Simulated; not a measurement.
System: chalcopyrite AgInS2. Method: r²SCAN+rVV10 (PAW).

Run with plane-wave cutoff 560 eV, 8×8×8 k mesh, Fermi–Dirac smearing 0.01 eV, no spin polarisation, scalar-relativistic PAW data made under PBE.

Cell (relaxed at this level):

```
AgInS2
1.0
   -2.93373     2.93373     5.63282
    2.93373    -2.93373     5.63282
    2.93373     2.93373    -5.63282
Ag S In
2 4 2
Cartesian
  0.00000   0.00000   0.00000
  0.00000   2.93373   2.81641
  1.52767   1.46687   1.40821
  1.46687   4.33980  -1.40821
  1.40607   1.46687   7.04103
  1.46687  -1.40607   4.22462
  0.00000   0.00000   5.63282
  2.93373   0.00000   2.81641
```

Estimate the band gap that the calculation returns.


band gap: 0.78 eV

Measured, for comparison: band gap 1.87 eV (temperature not stated, not corrected to a static lattice, direct or pseudo-direct at Γ; as tabulated in Ghosh et al. (2024), arXiv:2401.16805).

Spin–orbit coupling is not included.

Static lattice: no zero-point or thermal effects.

The result took around 5 core-minutes (rough).
